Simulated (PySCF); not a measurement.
# SiH⁺: the SCF solver's settings, part 2 of 4

PySCF 2.14.0; each run moves one setting of the base script, with the edits that it forces. The steps go on from the part before.

### 4 DIIS space 20

Edit 2 changes DIIS space: default → 20.

Input file input.py:

```python
from pyscf import gto, dft
from pyscf.geomopt.geometric_solver import optimize

mol = gto.M(
    atom='Si 0 0 0; H 0 0 1.612',
    basis='x2c-svpall',
    charge=1,
    spin=0,
    verbose=4,
)
mf = dft.UKS(mol, xc='b3lyp5')
mf = mf.sfx2c1e()
mf.diis_space = 20
mf.kernel()
g = mf.nuc_grad_method()
g.grid_response = True
mol_eq = optimize(g.as_scanner(), maxsteps=30)
print('optimised geometry (angstrom)')
print(mol_eq.tostring('raw'))
print('orbital energies (hartree):', [e[max(0, n-3):n+3].round(4) for e, n in zip(mf.mo_energy, mol.nelec)])
```

Command:

```sh
$ OMP_NUM_THREADS=1 python input.py
```

The log of the run:

```text
[... 20 set-up lines left out, the same as in an earlier log ...]
******** <class 'pyscf.x2c.sfx2c1e.sfX2C1eUKS'> ********
method = sfX2C1eUKS
[... 5 set-up lines left out, the same as in an earlier log ...]
diis_space = 20
[... 29 set-up lines left out, the same as in an earlier log ...]
Set gradient conv threshold to 3.16228e-05
[... 1 set-up line left out, the same as in an earlier log ...]
init E= -290.297687889177
[... the frontier-level lines of each cycle are left out ...]
cycle= 1 E= -290.135795479582  delta_E= 0.162  |g|= 0.164  |ddm|= 0.815
cycle= 2 E= -290.157360595919  delta_E= -0.0216  |g|= 0.0844  |ddm|= 0.746
cycle= 3 E= -290.164228444651  delta_E= -0.00687  |g|= 0.00918  |ddm|= 0.202
cycle= 4 E= -290.164323638329  delta_E= -9.52e-05  |g|= 0.00129  |ddm|= 0.0217
cycle= 5 E= -290.164325689328  delta_E= -2.05e-06  |g|= 6.57e-05  |ddm|= 0.00247
cycle= 6 E= -290.164325695103  delta_E= -5.77e-09  |g|= 6.36e-06  |ddm|= 0.000253
cycle= 7 E= -290.164325695201  delta_E= -9.77e-11  |g|= 2.45e-06  |ddm|= 1.89e-05
Extra cycle  E= -290.164325695218  delta_E= -1.71e-11  |g|= 1.25e-06  |ddm|= 7.48e-06
converged SCF energy = -290.164325695218  <S^2> = 5.8022032e-11  2S+1 = 1
Create scanner for <class 'pyscf.grad.uks.Gradients'>
Create scanner for <class 'pyscf.x2c.sfx2c1e.sfX2C1eUKS'>
input.py

Current date and time:

#|     Arguments passed to driver run_optimizer():      |#
logIni                    <dir>
maxiter                   30
----------------------------------------------------------
Custom engine selected.
Bonds will be generated from interatomic distances less than 1.20 times sum of covalent radii
6 internal coordinates being used (instead of 6 Cartesians)
Internal coordinate system (atoms numbered from 1):
Distance 1-2
Translation-X 1-2
Translation-Y 1-2
Translation-Z 1-2
Rotation-A 1-2
Rotation-B 1-2
Rotation-C 1-2
> ===== Optimization Info: ====
> Job type: Energy minimization
> Maximum number of optimization cycles: 30
> Initial / maximum trust radius (Angstrom): 0.100 / 0.300
> Convergence Criteria:
> Will converge when all 5 criteria are reached:
>  |Delta-E| < 1.00e-06
>  RMS-Grad  < 3.00e-04
>  Max-Grad  < 4.50e-04
>  RMS-Disp  < 1.20e-03
>  Max-Disp  < 1.80e-03
> === End Optimization Info ===

Geometry optimization cycle 1
Cartesian coordinates (Angstrom)
 Atom        New coordinates             dX        dY        dZ
  Si   0.000000   0.000000   0.000000    0.000000  0.000000  0.000000
   H   0.000000   0.000000   1.612000    0.000000  0.000000  0.000000

WARN: Mole.unit (angstrom) is changed to Bohr

New geometry
   1 Si     0.000000000000   0.000000000000   0.000000000000 AA    0.000000000000   0.000000000000   0.000000000000 Bohr
   2 H      0.000000000000   0.000000000000   1.612000000000 AA    0.000000000000   0.000000000000   3.046238512799 Bohr

******** <class 'pyscf.scf.hf.sfX2C1eUKS_Scanner'> ********
method = sfX2C1eUKS_Scanner
initial guess = minao
damping factor = 0
level_shift factor = 0
DIIS = <class 'pyscf.scf.diis.CDIIS'>
diis_start_cycle = 1
diis_space = 20
diis_damp = 0
SCF conv_tol = 1e-09
SCF conv_tol_grad = None
SCF max_cycles = 50
direct_scf = True
direct_scf_tol = 1e-13
number electrons alpha = 7  beta = 7
XC library pyscf.dft.libxc version 7.0.0
    S. Lehtola, C. Steigemann, M. J.T. Oliveira, and M. A.L. Marques.,  SoftwareX 7, 1–5 (2018)
XC functionals = b3lyp5
    P. A. M. Dirac.,  Math. Proc. Cambridge Philos. Soc. 26, 376 (1930)
    F. Bloch.,  Z. Phys. 57, 545 (1929)
    A. D. Becke.,  Phys. Rev. A 38, 3098 (1988)
    C. Lee, W. Yang, and R. G. Parr.,  Phys. Rev. B 37, 785 (1988)
    B. Miehlich, A. Savin, H. Stoll, and H. Preuss.,  Chem. Phys. Lett. 157, 200 (1989)
    S. H. Vosko, L. Wilk, and M. Nusair.,  Can. J. Phys. 58, 1200 (1980)
radial grids:
    Treutler-Ahlrichs [JCP 102, 346 (1995); DOI:10.1063/1.469408] (M4) radial grids

becke partition: Becke, JCP 88, 2547 (1988); DOI:10.1063/1.454033
pruning grids: <function nwchem_prune>
grids dens level: 3
symmetrized grids: False
atomic radii adjust function: <function treutler_atomic_radii_adjust>
small_rho_cutoff = 0

******** <class 'pyscf.x2c.sfx2c1e.SpinFreeX2CHelper'> ********
approx = 1e
xuncontract = 1
Set gradient conv threshold to 3.16228e-05
tot grids = 28992
init E= -290.164325695218
cycle= 1 E= -290.164325695222  delta_E= -4.38e-12  |g|= 6.35e-07  |ddm|= 3.82e-06
Extra cycle  E= -290.164325695223  delta_E= -1.08e-12  |g|= 3.25e-07  |ddm|= 1.96e-06
converged SCF energy = -290.164325695223  <S^2> = 3.9035442e-12  2S+1 = 1

******** <class 'pyscf.grad.rhf.Gradients_Scanner'> for <class 'pyscf.scf.hf.sfX2C1eUKS_Scanner'> ********
unit = Eh/Bohr
grid_response = True
--------------- sfX2C1eUKS_Scanner gradients ---------------
         x                y                z
0 Si     0.0000000000    -0.0000000000    -0.0222695016
1 H    -0.0000000000     0.0000000000     0.0222695016
----------------------------------------------
cycle 1: E = -290.164325695  dE = -290.164  norm(grad) = 0.0314938
Step    0 : Gradient = 2.227e-02/2.227e-02 (rms/max) Energy = -290.1643256952
Hessian Eigenvalues: 5.00000e-02 5.00000e-02 5.00000e-02 ... 5.00000e-02 5.00000e-02 1.27617e-01

Geometry optimization cycle 2
Cartesian coordinates (Angstrom)
 Atom        New coordinates             dX        dY        dZ
  Si  -0.000000   0.000000   0.046172   -0.000000  0.000000  0.046172
   H   0.000000  -0.000000   1.565828    0.000000 -0.000000 -0.046172
New geometry
   1 Si    -0.000000000027   0.000000000016   0.046171511763 AA   -0.000000000050   0.000000000031   0.087251511990 Bohr
   2 H      0.000000000027  -0.000000000016   1.565828488236 AA    0.000000000050  -0.000000000031   2.958987000809 Bohr

******** <class 'pyscf.scf.hf.sfX2C1eUKS_Scanner'> ********
method = sfX2C1eUKS_Scanner
initial guess = minao
damping factor = 0
level_shift factor = 0
DIIS = <class 'pyscf.scf.diis.CDIIS'>
diis_start_cycle = 1
diis_space = 20
diis_damp = 0
SCF conv_tol = 1e-09
SCF conv_tol_grad = None
SCF max_cycles = 50
direct_scf = True
direct_scf_tol = 1e-13
number electrons alpha = 7  beta = 7
XC library pyscf.dft.libxc version 7.0.0
    S. Lehtola, C. Steigemann, M. J.T. Oliveira, and M. A.L. Marques.,  SoftwareX 7, 1–5 (2018)
XC functionals = b3lyp5
    P. A. M. Dirac.,  Math. Proc. Cambridge Philos. Soc. 26, 376 (1930)
    F. Bloch.,  Z. Phys. 57, 545 (1929)
    A. D. Becke.,  Phys. Rev. A 38, 3098 (1988)
    C. Lee, W. Yang, and R. G. Parr.,  Phys. Rev. B 37, 785 (1988)
    B. Miehlich, A. Savin, H. Stoll, and H. Preuss.,  Chem. Phys. Lett. 157, 200 (1989)
    S. H. Vosko, L. Wilk, and M. Nusair.,  Can. J. Phys. 58, 1200 (1980)
radial grids:
    Treutler-Ahlrichs [JCP 102, 346 (1995); DOI:10.1063/1.469408] (M4) radial grids

becke partition: Becke, JCP 88, 2547 (1988); DOI:10.1063/1.454033
pruning grids: <function nwchem_prune>
grids dens level: 3
symmetrized grids: False
atomic radii adjust function: <function treutler_atomic_radii_adjust>
small_rho_cutoff = 0

******** <class 'pyscf.x2c.sfx2c1e.SpinFreeX2CHelper'> ********
approx = 1e
xuncontract = 1
Set gradient conv threshold to 3.16228e-05
tot grids = 28992
init E= -290.195239692227
cycle= 1 E= -290.166033988364  delta_E= 0.0292  |g|= 0.0131  |ddm|= 0.0583
cycle= 2 E= -290.16618854784  delta_E= -0.000155  |g|= 0.00683  |ddm|= 0.0431
cycle= 3 E= -290.166241642363  delta_E= -5.31e-05  |g|= 0.000524  |ddm|= 0.015
cycle= 4 E= -290.166241874309  delta_E= -2.32e-07  |g|= 4.38e-05  |ddm|= 0.00152
cycle= 5 E= -290.166241875536  delta_E= -1.23e-09  |g|= 4.09e-06  |ddm|= 6.99e-05
cycle= 6 E= -290.166241875555  delta_E= -1.94e-11  |g|= 1.52e-07  |ddm|= 9.48e-06
Extra cycle  E= -290.166241875555  delta_E= 1.71e-13  |g|= 5.58e-08  |ddm|= 4.73e-07
converged SCF energy = -290.166241875555  <S^2> = -1.0658141e-14  2S+1 = 1

******** <class 'pyscf.grad.rhf.Gradients_Scanner'> for <class 'pyscf.scf.hf.sfX2C1eUKS_Scanner'> ********
unit = Eh/Bohr
grid_response = True
--------------- sfX2C1eUKS_Scanner gradients ---------------
         x                y                z
0 Si    -0.0000000000     0.0000000000     0.0019613278
1 H     0.0000000000    -0.0000000000    -0.0019613278
----------------------------------------------
cycle 2: E = -290.166241876  dE = -0.00191618  norm(grad) = 0.00277374
Step    1 : Displace = 4.617e-02/4.617e-02 (rms/max) Trust = 1.000e-01 (=) Grad = 1.961e-03/1.961e-03 (rms/max) E (change) = -290.1662418756 (-1.916e-03) Quality = 0.986
Hessian Eigenvalues: 5.00000e-02 5.00000e-02 5.00000e-02 ... 5.00000e-02 5.00000e-02 1.38856e-01

Geometry optimization cycle 3
Cartesian coordinates (Angstrom)
 Atom        New coordinates             dX        dY        dZ
  Si   0.000000  -0.000000   0.042434    0.000000 -0.000000 -0.003737
   H  -0.000000   0.000000   1.569566   -0.000000  0.000000  0.003737
New geometry
   1 Si     0.000000000001  -0.000000000063   0.042434228595 AA    0.000000000002  -0.000000000119   0.080189070351 Bohr
   2 H     -0.000000000001   0.000000000063   1.569565771405 AA   -0.000000000002   0.000000000119   2.966049442447 Bohr

******** <class 'pyscf.scf.hf.sfX2C1eUKS_Scanner'> ********
method = sfX2C1eUKS_Scanner
initial guess = minao
damping factor = 0
level_shift factor = 0
DIIS = <class 'pyscf.scf.diis.CDIIS'>
diis_start_cycle = 1
diis_space = 20
diis_damp = 0
SCF conv_tol = 1e-09
SCF conv_tol_grad = None
SCF max_cycles = 50
direct_scf = True
direct_scf_tol = 1e-13
number electrons alpha = 7  beta = 7
XC library pyscf.dft.libxc version 7.0.0
    S. Lehtola, C. Steigemann, M. J.T. Oliveira, and M. A.L. Marques.,  SoftwareX 7, 1–5 (2018)
XC functionals = b3lyp5
    P. A. M. Dirac.,  Math. Proc. Cambridge Philos. Soc. 26, 376 (1930)
    F. Bloch.,  Z. Phys. 57, 545 (1929)
    A. D. Becke.,  Phys. Rev. A 38, 3098 (1988)
    C. Lee, W. Yang, and R. G. Parr.,  Phys. Rev. B 37, 785 (1988)
    B. Miehlich, A. Savin, H. Stoll, and H. Preuss.,  Chem. Phys. Lett. 157, 200 (1989)
    S. H. Vosko, L. Wilk, and M. Nusair.,  Can. J. Phys. 58, 1200 (1980)
radial grids:
    Treutler-Ahlrichs [JCP 102, 346 (1995); DOI:10.1063/1.469408] (M4) radial grids

becke partition: Becke, JCP 88, 2547 (1988); DOI:10.1063/1.454033
pruning grids: <function nwchem_prune>
grids dens level: 3
symmetrized grids: False
atomic radii adjust function: <function treutler_atomic_radii_adjust>
small_rho_cutoff = 0

******** <class 'pyscf.x2c.sfx2c1e.SpinFreeX2CHelper'> ********
approx = 1e
xuncontract = 1
Set gradient conv threshold to 3.16228e-05
tot grids = 28992
init E= -290.163962136319
cycle= 1 E= -290.166251535188  delta_E= -0.00229  |g|= 0.00106  |ddm|= 0.00494
cycle= 2 E= -290.166252537935  delta_E= -1e-06  |g|= 0.000557  |ddm|= 0.00348
cycle= 3 E= -290.166252891875  delta_E= -3.54e-07  |g|= 4.28e-05  |ddm|= 0.00122
cycle= 4 E= -290.166252893451  delta_E= -1.58e-09  |g|= 3.25e-06  |ddm|= 0.000123
cycle= 5 E= -290.166252893458  delta_E= -6.31e-12  |g|= 3.32e-07  |ddm|= 5.16e-06
Extra cycle  E= -290.166252893458  delta_E= -5.68e-14  |g|= 1.7e-07  |ddm|= 1.02e-06
converged SCF energy = -290.166252893458  <S^2> = 8.8817842e-16  2S+1 = 1

******** <class 'pyscf.grad.rhf.Gradients_Scanner'> for <class 'pyscf.scf.hf.sfX2C1eUKS_Scanner'> ********
unit = Eh/Bohr
grid_response = True
--------------- sfX2C1eUKS_Scanner gradients ---------------
         x                y                z
0 Si     0.0000000000     0.0000000000    -0.0003884466
1 H    -0.0000000000    -0.0000000000     0.0003884466
----------------------------------------------
cycle 3: E = -290.166252893  dE = -1.10179e-05  norm(grad) = 0.000549346
Step    2 : Displace = 3.737e-03/3.737e-03 (rms/max) Trust = 1.414e-01 (+) Grad = 3.884e-04/3.884e-04 (rms/max) E (change) = -290.1662528935 (-1.102e-05) Quality = 0.795
Hessian Eigenvalues: 5.00000e-02 5.00000e-02 5.00000e-02 ... 5.00000e-02 5.00000e-02 1.66357e-01

Geometry optimization cycle 4
Cartesian coordinates (Angstrom)
 Atom        New coordinates             dX        dY        dZ
  Si  -0.000000  -0.000000   0.043052   -0.000000 -0.000000  0.000618
   H   0.000000   0.000000   1.568948    0.000000  0.000000 -0.000618
New geometry
   1 Si    -0.000000000028  -0.000000000113   0.043052047401 AA   -0.000000000053  -0.000000000213   0.081356578689 Bohr
   2 H      0.000000000028   0.000000000113   1.568947952599 AA    0.000000000053   0.000000000213   2.964881934109 Bohr

******** <class 'pyscf.scf.hf.sfX2C1eUKS_Scanner'> ********
method = sfX2C1eUKS_Scanner
initial guess = minao
damping factor = 0
level_shift factor = 0
DIIS = <class 'pyscf.scf.diis.CDIIS'>
diis_start_cycle = 1
diis_space = 20
diis_damp = 0
SCF conv_tol = 1e-09
SCF conv_tol_grad = None
SCF max_cycles = 50
direct_scf = True
direct_scf_tol = 1e-13
number electrons alpha = 7  beta = 7
XC library pyscf.dft.libxc version 7.0.0
    S. Lehtola, C. Steigemann, M. J.T. Oliveira, and M. A.L. Marques.,  SoftwareX 7, 1–5 (2018)
XC functionals = b3lyp5
    P. A. M. Dirac.,  Math. Proc. Cambridge Philos. Soc. 26, 376 (1930)
    F. Bloch.,  Z. Phys. 57, 545 (1929)
    A. D. Becke.,  Phys. Rev. A 38, 3098 (1988)
    C. Lee, W. Yang, and R. G. Parr.,  Phys. Rev. B 37, 785 (1988)
    B. Miehlich, A. Savin, H. Stoll, and H. Preuss.,  Chem. Phys. Lett. 157, 200 (1989)
    S. H. Vosko, L. Wilk, and M. Nusair.,  Can. J. Phys. 58, 1200 (1980)
radial grids:
    Treutler-Ahlrichs [JCP 102, 346 (1995); DOI:10.1063/1.469408] (M4) radial grids

becke partition: Becke, JCP 88, 2547 (1988); DOI:10.1063/1.454033
pruning grids: <function nwchem_prune>
grids dens level: 3
symmetrized grids: False
atomic radii adjust function: <function treutler_atomic_radii_adjust>
small_rho_cutoff = 0

******** <class 'pyscf.x2c.sfx2c1e.SpinFreeX2CHelper'> ********
approx = 1e
xuncontract = 1
Set gradient conv threshold to 3.16228e-05
tot grids = 28992
init E= -290.166632982998
cycle= 1 E= -290.166253316368  delta_E= 0.00038  |g|= 0.000175  |ddm|= 0.000814
cycle= 2 E= -290.166253343837  delta_E= -2.75e-08  |g|= 9.2e-05  |ddm|= 0.000576
cycle= 3 E= -290.166253353501  delta_E= -9.66e-09  |g|= 7.06e-06  |ddm|= 0.000201
cycle= 4 E= -290.166253353544  delta_E= -4.27e-11  |g|= 5.41e-07  |ddm|= 2.04e-05
Extra cycle  E= -290.166253353544  delta_E= -2.27e-13  |g|= 1.99e-07  |ddm|= 1.15e-06
converged SCF energy = -290.166253353544  <S^2> = -5.3290705e-15  2S+1 = 1

******** <class 'pyscf.grad.rhf.Gradients_Scanner'> for <class 'pyscf.scf.hf.sfX2C1eUKS_Scanner'> ********
unit = Eh/Bohr
grid_response = True
--------------- sfX2C1eUKS_Scanner gradients ---------------
         x                y                z
0 Si    -0.0000000000    -0.0000000000    -0.0000053303
1 H     0.0000000000     0.0000000000     0.0000053303
----------------------------------------------
cycle 4: E = -290.166253354  dE = -4.60086e-07  norm(grad) = 7.53816e-06
Step    3 : Displace = 6.178e-04/6.178e-04 (rms/max) Trust = 2.000e-01 (+) Grad = 5.330e-06/5.330e-06 (rms/max) E (change) = -290.1662533535 (-4.601e-07) Quality = 1.014
Hessian Eigenvalues: 5.00000e-02 5.00000e-02 5.00000e-02 ... 5.00000e-02 5.00000e-02 1.66357e-01
Converged! =D

    #| If this code has benefited your research, please support us by citing: |#
    #| Wang, L.-P.; Song, C.C. (2016) "Geometry optimization made simple with |#
    #| translation and rotation coordinates", J. Chem, Phys. 144, 214108.     |#
    #|                                     |#
optimised geometry (angstrom)
Si         -0.00000000       -0.00000000        0.04305205
H           0.00000000        0.00000000        1.56894795
orbital energies (hartree): [array([-4.0104, -0.7648, -0.5518, -0.3938, -0.3938, -0.2063]), array([-4.0104, -0.7648, -0.5518, -0.3938, -0.3938, -0.2063])]
```

Run time: 4.8 s. Hardware: 1 thread of Arm Neoverse V1, shared host.

Outcome: at the starting geometry E(SCF) = -290.164326 Eh (no change), 7 cycles, optimised bond 1.526 Å in 4 steps; the optimisation lowers the energy by 0.052 eV.

Along the way:

| step | energy from step 1 (hartree) |
| --- | --- |
| 1 | 0.000000 |
| 2 | -0.001916 |
| 3 | -0.001927 |
| 4 | -0.001928 |

The bond:

| bond | before (Å) | after (Å) | change (Å) |
| --- | --- | --- | --- |
| Si1–H2 | 1.612 | 1.526 | -0.086 |

(Part 2 of 4 ends here.)
